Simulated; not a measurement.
# MgNaH (singlet): B2PLYP, RKS PBE0, RPA-PBE over a scan of the distance Na1–Mg2, cc-pVTZ, part 2 of 3

Gaussian basis; cc-pVTZ, all electrons in the functionals, frozen cores in the correlation of double hybrids and RPA. Earlier steps stand in the parts before.

## (11) B2PLYP, 8.257 Å

The input, in.yaml:

```yaml
crystal:
  periodic: [false, false, false]
  atoms:
    - {symbol: Na, position_ang: [0.000000, 0.000000, 6.087133]}
    - {symbol: Mg, position_ang: [0.000000, 0.000000, -2.169867]}
    - {symbol: H, position_ang: [0.000000, 0.000000, -3.917267]}
basis:
  gaussian: {orbitals: cc-pVTZ}
magnetization: {spin_polarized: true, initial_magnetization: 0}
hamiltonian: {xc: {name: B2PLYP}}
correlation: {electrons: outside_noble_gas}
```

Command:

```console
$ dft run in.yaml --threads 1 --pin off --events-out ev --progress --plain --max-ram 2393MiB
```

The program printed, shortened:

```text
Functional definition: B2PLYP
  name "B2PLYP"
  cite "Grimme, J. Chem. Phys. 124, 034108 (2006) doi:10.1063/1.2148954"
  cite "Becke, Phys. Rev. A 38, 3098 (1988) doi:10.1103/PhysRevA.38.3098"
  cite "Lee, Yang & Parr, Phys. Rev. B 37, 785 (1988) doi:10.1103/PhysRevB.37.785"
[...]
461 factors; integrals over basis functions are off by at most 1.1e-3 eV
[...]
mean field -9868.58358983 eV, -362.6637577601 hartree, gradient 1.7e-6 eV, S^2 1.007818; 1 other end points of the search recorded, 0 dependent functions left out
10 core orbitals not correlated: weight in the atoms' cores, before any rotation towards them, 1.000 or more for the frozen orbitals, at most 0.000 for the correlated occupied ones
reference -9868.58377589 eV, -362.6637645975 hartree; 2, 2 occupied and 70, 70 virtual orbitals, 461 factors
second order -1.07314695 eV of doubles, -0.00000000 eV of singles
Total energy: -9868.87352556 eV, -362.6744127017 hartree
```

Wall time 11 s (1 thread of Arm Neoverse N1, shared host).

From the report: ⟨S²⟩ of the determinant 1.008 (pure singlet: 0.00). The determinant of B2PLYP (⟨S²⟩ 1.01) is far from a pure spin state, so its energy mixes those of several spin states; that is harmless only where they are near-degenerate.

From 3.016 Å: +114.7 kJ/mol.

## (12) B2PLYP, 10.158 Å

The input, in.yaml:

```yaml
crystal:
  periodic: [false, false, false]
  atoms:
    - {symbol: Na, position_ang: [0.000000, 0.000000, 7.354467]}
    - {symbol: Mg, position_ang: [0.000000, 0.000000, -2.803533]}
    - {symbol: H, position_ang: [0.000000, 0.000000, -4.550933]}
basis:
  gaussian: {orbitals: cc-pVTZ}
magnetization: {spin_polarized: true, initial_magnetization: 0}
hamiltonian: {xc: {name: B2PLYP}}
correlation: {electrons: outside_noble_gas}
```

Same command.

The program printed, shortened:

```text
Functional definition: B2PLYP
  name "B2PLYP"
  cite "Grimme, J. Chem. Phys. 124, 034108 (2006) doi:10.1063/1.2148954"
  cite "Becke, Phys. Rev. A 38, 3098 (1988) doi:10.1103/PhysRevA.38.3098"
  cite "Lee, Yang & Parr, Phys. Rev. B 37, 785 (1988) doi:10.1103/PhysRevB.37.785"
[...]
461 factors; integrals over basis functions are off by at most 1.1e-3 eV
[...]
mean field -9868.58243579 eV, -362.6637153499 hartree, gradient 2.7e-6 eV, S^2 1.008439; 2 other end points of the search recorded, 0 dependent functions left out
10 core orbitals not correlated: weight in the atoms' cores, before any rotation towards them, 1.000 or more for the frozen orbitals, at most 0.000 for the correlated occupied ones
reference -9868.58263659 eV, -362.6637227292 hartree; 2, 2 occupied and 70, 70 virtual orbitals, 461 factors
second order -1.07194140 eV of doubles, -0.00000000 eV of singles
Total energy: -9868.87206077 eV, -362.6743588715 hartree
```

Run time: 14 s. Hardware: 1 thread of Arm Neoverse N1, shared host.

From the report: ⟨S²⟩ of the determinant 1.008 (pure singlet: 0.00). The determinant of B2PLYP (⟨S²⟩ 1.01) is far from a pure spin state, so its energy mixes those of several spin states; that is harmless only where they are near-degenerate.

From 3.016 Å: +114.8 kJ/mol.

## (13) RKS PBE0, 2.354 Å

The input, in.yaml:

```yaml
crystal:
  periodic: [false, false, false]
  atoms:
    - {symbol: Na, position_ang: [0.000000, 0.000000, 2.151800]}
    - {symbol: Mg, position_ang: [0.000000, 0.000000, -0.202200]}
    - {symbol: H, position_ang: [0.000000, 0.000000, -1.949600]}
basis:
  gaussian: {orbitals: cc-pVTZ}
hamiltonian: {xc: {name: PBE0}}
```

The command is unchanged.

The program printed, shortened:

```text
Functional definition: PBE0
  name "PBE0"
  cite "Adamo & Barone, J. Chem. Phys. 110, 6158 (1999) doi:10.1063/1.478522"
  cite "Perdew, Burke & Ernzerhof, Phys. Rev. Lett. 77, 3865 (1996) doi:10.1103/PhysRevLett.77.3865"
  parent pbe
[...]
615 factors; their error is unknown
[...]
mean field -9870.08643483 eV, -362.7189862952 hartree, gradient 1.2e-5 eV, S^2 0.000000; 0 other end points of the search recorded, 0 dependent functions left out
reference -9870.08647432 eV, -362.7189877464 hartree; 12, 12 occupied and 70, 70 virtual orbitals, 615 factors
Total energy: -9870.08647432 eV, -362.7189877464 hartree
```

Wall time 2.6 s (1 thread of Arm Neoverse N1, shared host).

## (14) RKS PBE0, 2.686 Å

The input, in.yaml:

```yaml
crystal:
  periodic: [false, false, false]
  atoms:
    - {symbol: Na, position_ang: [0.000000, 0.000000, 2.373133]}
    - {symbol: Mg, position_ang: [0.000000, 0.000000, -0.312867]}
    - {symbol: H, position_ang: [0.000000, 0.000000, -2.060267]}
basis:
  gaussian: {orbitals: cc-pVTZ}
hamiltonian: {xc: {name: PBE0}}
```

The command is unchanged.

The program printed, shortened:

```text
Functional definition: PBE0
  name "PBE0"
  cite "Adamo & Barone, J. Chem. Phys. 110, 6158 (1999) doi:10.1063/1.478522"
  cite "Perdew, Burke & Ernzerhof, Phys. Rev. Lett. 77, 3865 (1996) doi:10.1103/PhysRevLett.77.3865"
  parent pbe
[...]
615 factors; their error is unknown
[...]
mean field -9870.64208765 eV, -362.7394061596 hartree, gradient 2.3e-5 eV, S^2 0.000000; 0 other end points of the search recorded, 0 dependent functions left out
reference -9870.64212792 eV, -362.7394076396 hartree; 12, 12 occupied and 70, 70 virtual orbitals, 615 factors
Total energy: -9870.64212792 eV, -362.7394076396 hartree
```

It took 2.6 s on 1 thread of Arm Neoverse N1, shared host.

## (15) RKS PBE0, 3.646 Å

The input, in.yaml:

```yaml
crystal:
  periodic: [false, false, false]
  atoms:
    - {symbol: Na, position_ang: [0.000000, 0.000000, 3.013133]}
    - {symbol: Mg, position_ang: [0.000000, 0.000000, -0.632867]}
    - {symbol: H, position_ang: [0.000000, 0.000000, -2.380267]}
basis:
  gaussian: {orbitals: cc-pVTZ}
hamiltonian: {xc: {name: PBE0}}
```

Same command.

The program printed, shortened:

```text
Functional definition: PBE0
  name "PBE0"
  cite "Adamo & Barone, J. Chem. Phys. 110, 6158 (1999) doi:10.1063/1.478522"
  cite "Perdew, Burke & Ernzerhof, Phys. Rev. Lett. 77, 3865 (1996) doi:10.1103/PhysRevLett.77.3865"
  parent pbe
[...]
615 factors; their error is unknown
[...]
mean field -9870.52216614 eV, -362.7349991256 hartree, gradient 4.2e-5 eV, S^2 0.000000; 0 other end points of the search recorded, 0 dependent functions left out
reference -9870.52220536 eV, -362.7350005669 hartree; 12, 12 occupied and 70, 70 virtual orbitals, 615 factors
Total energy: -9870.52220536 eV, -362.7350005669 hartree
```

Wall time 2.8 s (1 thread of Arm Neoverse N1, shared host).

## (16) RKS PBE0, 4.234 Å

The input, in.yaml:

```yaml
crystal:
  periodic: [false, false, false]
  atoms:
    - {symbol: Na, position_ang: [0.000000, 0.000000, -3.405133]}
    - {symbol: Mg, position_ang: [0.000000, 0.000000, 0.828867]}
    - {symbol: H, position_ang: [0.000000, 0.000000, 2.576267]}
basis:
  gaussian: {orbitals: cc-pVTZ}
hamiltonian: {xc: {name: PBE0}}
```

Launched as before.

The program printed, shortened:

```text
Functional definition: PBE0
  name "PBE0"
  cite "Adamo & Barone, J. Chem. Phys. 110, 6158 (1999) doi:10.1063/1.478522"
  cite "Perdew, Burke & Ernzerhof, Phys. Rev. Lett. 77, 3865 (1996) doi:10.1103/PhysRevLett.77.3865"
  parent pbe
[...]
615 factors; their error is unknown
[...]
mean field -9870.11941721 eV, -362.7201983752 hartree, gradient 3.2e-5 eV, S^2 0.000000; 0 other end points of the search recorded, 0 dependent functions left out
reference -9870.11945577 eV, -362.7201997922 hartree; 12, 12 occupied and 70, 70 virtual orbitals, 615 factors
Total energy: -9870.11945577 eV, -362.7201997922 hartree
```

Wall time 2.6 s (1 thread of Arm Neoverse N1, shared host).

## (17) RKS PBE0, 4.878 Å

The input, in.yaml:

```yaml
crystal:
  periodic: [false, false, false]
  atoms:
    - {symbol: Na, position_ang: [0.000000, 0.000000, 3.834467]}
    - {symbol: Mg, position_ang: [0.000000, 0.000000, -1.043533]}
    - {symbol: H, position_ang: [0.000000, 0.000000, -2.790933]}
basis:
  gaussian: {orbitals: cc-pVTZ}
hamiltonian: {xc: {name: PBE0}}
```

The command is unchanged.

The program printed, shortened:

```text
Functional definition: PBE0
  name "PBE0"
  cite "Adamo & Barone, J. Chem. Phys. 110, 6158 (1999) doi:10.1063/1.478522"
  cite "Perdew, Burke & Ernzerhof, Phys. Rev. Lett. 77, 3865 (1996) doi:10.1103/PhysRevLett.77.3865"
  parent pbe
[...]
615 factors; their error is unknown
[...]
mean field -9869.70591836 eV, -362.7050025728 hartree, gradient 2.1e-5 eV, S^2 0.000000; 0 other end points of the search recorded, 0 dependent functions left out
reference -9869.70595662 eV, -362.7050039789 hartree; 12, 12 occupied and 70, 70 virtual orbitals, 615 factors
Total energy: -9869.70595662 eV, -362.7050039789 hartree
```

It took 2.6 s on 1 thread of Arm Neoverse N1, shared host.

## (18) RKS PBE0, 5.528 Å

The input, in.yaml:

```yaml
crystal:
  periodic: [false, false, false]
  atoms:
    - {symbol: Na, position_ang: [0.000000, 0.000000, 4.267800]}
    - {symbol: Mg, position_ang: [0.000000, 0.000000, -1.260200]}
    - {symbol: H, position_ang: [0.000000, 0.000000, -3.007600]}
basis:
  gaussian: {orbitals: cc-pVTZ}
hamiltonian: {xc: {name: PBE0}}
```

Same command.

The program printed, shortened:

```text
Functional definition: PBE0
  name "PBE0"
  cite "Adamo & Barone, J. Chem. Phys. 110, 6158 (1999) doi:10.1063/1.478522"
  cite "Perdew, Burke & Ernzerhof, Phys. Rev. Lett. 77, 3865 (1996) doi:10.1103/PhysRevLett.77.3865"
  parent pbe
[...]
615 factors; their error is unknown
[...]
mean field -9869.37505689 eV, -362.6928436381 hartree, gradient 1.4e-5 eV, S^2 0.000000; 0 other end points of the search recorded, 0 dependent functions left out
reference -9869.37509524 eV, -362.6928450472 hartree; 12, 12 occupied and 70, 70 virtual orbitals, 615 factors
Total energy: -9869.37509524 eV, -362.6928450472 hartree
```

Run time: 2.9 s. Hardware: 1 thread of Arm Neoverse N1, shared host.

## (19) RKS PBE0, 6.485 Å

The input, in.yaml:

```yaml
crystal:
  periodic: [false, false, false]
  atoms:
    - {symbol: Na, position_ang: [0.000000, 0.000000, 4.905800]}
    - {symbol: Mg, position_ang: [0.000000, 0.000000, -1.579200]}
    - {symbol: H, position_ang: [0.000000, 0.000000, -3.326600]}
basis:
  gaussian: {orbitals: cc-pVTZ}
hamiltonian: {xc: {name: PBE0}}
```

Same command.

The program printed, shortened:

```text
Functional definition: PBE0
  name "PBE0"
  cite "Adamo & Barone, J. Chem. Phys. 110, 6158 (1999) doi:10.1063/1.478522"
  cite "Perdew, Burke & Ernzerhof, Phys. Rev. Lett. 77, 3865 (1996) doi:10.1103/PhysRevLett.77.3865"
  parent pbe
[...]
615 factors; their error is unknown
[...]
mean field -9869.04417793 eV, -362.6806840606 hartree, gradient 1.7e-5 eV, S^2 0.000000; 2 other end points of the search recorded, 0 dependent functions left out
reference -9869.04421689 eV, -362.6806854924 hartree; 12, 12 occupied and 70, 70 virtual orbitals, 615 factors
Total energy: -9869.04421689 eV, -362.6806854924 hartree
```

It took 5.5 s on 1 thread of Arm Neoverse N1, shared host.

## (20) RKS PBE0, 8.257 Å

The input, in.yaml:

```yaml
crystal:
  periodic: [false, false, false]
  atoms:
    - {symbol: Na, position_ang: [0.000000, 0.000000, 6.087133]}
    - {symbol: Mg, position_ang: [0.000000, 0.000000, -2.169867]}
    - {symbol: H, position_ang: [0.000000, 0.000000, -3.917267]}
basis:
  gaussian: {orbitals: cc-pVTZ}
hamiltonian: {xc: {name: PBE0}}
```

Same command.

The program printed, shortened:

```text
Functional definition: PBE0
  name "PBE0"
  cite "Adamo & Barone, J. Chem. Phys. 110, 6158 (1999) doi:10.1063/1.478522"
  cite "Perdew, Burke & Ernzerhof, Phys. Rev. Lett. 77, 3865 (1996) doi:10.1103/PhysRevLett.77.3865"
  parent pbe
[...]
615 factors; their error is unknown
[...]
mean field -9868.75655661 eV, -362.6701141718 hartree, gradient 3.3e-5 eV, S^2 0.000000; 2 other end points of the search recorded, 0 dependent functions left out
reference -9868.75659726 eV, -362.6701156660 hartree; 12, 12 occupied and 70, 70 virtual orbitals, 615 factors
Total energy: -9868.75659726 eV, -362.6701156660 hartree
```

Wall time 4.3 s (1 thread of Arm Neoverse N1, shared host).

## (21) RKS PBE0, 10.158 Å

The input, in.yaml:

```yaml
crystal:
  periodic: [false, false, false]
  atoms:
    - {symbol: Na, position_ang: [0.000000, 0.000000, 7.354467]}
    - {symbol: Mg, position_ang: [0.000000, 0.000000, -2.803533]}
    - {symbol: H, position_ang: [0.000000, 0.000000, -4.550933]}
basis:
  gaussian: {orbitals: cc-pVTZ}
hamiltonian: {xc: {name: PBE0}}
```

Same command.

The program printed, shortened:

```text
Functional definition: PBE0
  name "PBE0"
  cite "Adamo & Barone, J. Chem. Phys. 110, 6158 (1999) doi:10.1063/1.478522"
  cite "Perdew, Burke & Ernzerhof, Phys. Rev. Lett. 77, 3865 (1996) doi:10.1103/PhysRevLett.77.3865"
  parent pbe
[...]
615 factors; their error is unknown
[...]
mean field -9868.65096718 eV, -362.6662338319 hartree, gradient 9.4e-6 eV, S^2 0.000000; 2 other end points of the search recorded, 0 dependent functions left out
reference -9868.65101010 eV, -362.6662354092 hartree; 12, 12 occupied and 70, 70 virtual orbitals, 615 factors
Total energy: -9868.65101010 eV, -362.6662354092 hartree
```

Run time: 4.7 s. Hardware: 1 thread of Arm Neoverse N1, shared host.

## (22) RPA-PBE, 2.354 Å

The input, in.yaml:

```yaml
crystal:
  periodic: [false, false, false]
  atoms:
    - {symbol: Na, position_ang: [0.000000, 0.000000, 2.151800]}
    - {symbol: Mg, position_ang: [0.000000, 0.000000, -0.202200]}
    - {symbol: H, position_ang: [0.000000, 0.000000, -1.949600]}
basis:
  gaussian: {orbitals: cc-pVTZ}
magnetization: {spin_polarized: true, initial_magnetization: 0}
hamiltonian: {xc: {name: PBE}}
correlation: {method: rpa, electrons: outside_noble_gas}
```

Launched as before.

The program printed, shortened:

```text
Functional definition: PBE
  name "PBE"
  cite "Perdew, Burke & Ernzerhof, Phys. Rev. Lett. 77, 3865 (1996) doi:10.1103/PhysRevLett.77.3865"
  parent pbe
[...]
466 factors; integrals over basis functions are off by at most 8.7e-4 eV
[...]
mean field -9869.20521650 eV, -362.6866021188 hartree, gradient 1.4e-6 eV, S^2 0.000000; 2 other end points of the search recorded, 0 dependent functions left out
10 core orbitals not correlated: weight in the atoms' cores, before any rotation towards them, 0.999 or more for the frozen orbitals, at most 0.000 for the correlated occupied ones
reference -9850.15040592 eV, -361.9863507457 hartree; 2, 2 occupied and 70, 70 virtual orbitals, 466 factors
Total energy: -9853.97059060 eV, -362.1267399435 hartree
```

Run time: 8 s. Hardware: 1 thread of Arm Neoverse N1, shared host.

From the report: ⟨S²⟩ of the determinant 0.000 (pure singlet: 0.00).

## (23) RPA-PBE, 2.686 Å

The input, in.yaml:

```yaml
crystal:
  periodic: [false, false, false]
  atoms:
    - {symbol: Na, position_ang: [0.000000, 0.000000, 2.373133]}
    - {symbol: Mg, position_ang: [0.000000, 0.000000, -0.312867]}
    - {symbol: H, position_ang: [0.000000, 0.000000, -2.060267]}
basis:
  gaussian: {orbitals: cc-pVTZ}
magnetization: {spin_polarized: true, initial_magnetization: 0}
hamiltonian: {xc: {name: PBE}}
correlation: {method: rpa, electrons: outside_noble_gas}
```

Launched as before.

The program printed, shortened:

```text
Functional definition: PBE
  name "PBE"
  cite "Perdew, Burke & Ernzerhof, Phys. Rev. Lett. 77, 3865 (1996) doi:10.1103/PhysRevLett.77.3865"
  parent pbe
[...]
462 factors; integrals over basis functions are off by at most 1.9e-3 eV
[...]
mean field -9869.74010359 eV, -362.7062588570 hartree, gradient 2.4e-6 eV, S^2 0.000000; 2 other end points of the search recorded, 0 dependent functions left out
10 core orbitals not correlated: weight in the atoms' cores, before any rotation towards them, 1.000 or more for the frozen orbitals, at most 0.000 for the correlated occupied ones
reference -9850.79955757 eV, -362.0102066291 hartree; 2, 2 occupied and 70, 70 virtual orbitals, 462 factors
Total energy: -9854.56917285 eV, -362.1487374353 hartree
```

Run time: 8 s. Hardware: 1 thread of Arm Neoverse N1, shared host.

From the report: ⟨S²⟩ of the determinant 0.000 (pure singlet: 0.00).

(Part 2 of 3 ends here.)
